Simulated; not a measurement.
Cs (bcc (W type), Im-3m) is relaxed with plane-wave PAW r²SCAN. What lattice parameters of the conventional cell result?

a = 6.267 Å.

Measured, for comparison: a (Å) 6.039 [static lattice; 0 K; as given in Gábor I. Csonka, John P. Perdew, Adrienn Ruzsinszky et al., Physical Review B (2009), arXiv:0903.4037] against 6.267. The calculation is for a static lattice.

The cell was relaxed with r²SCAN under the symmetry of its start. Spin–orbit coupling is left out wherever it is not named.

Potentials: the earlier of the program's two PAW sets. The files were generated under PBE; for other functionals the program regenerates the frozen cores, and for LDA and PBEsol the local potential too.
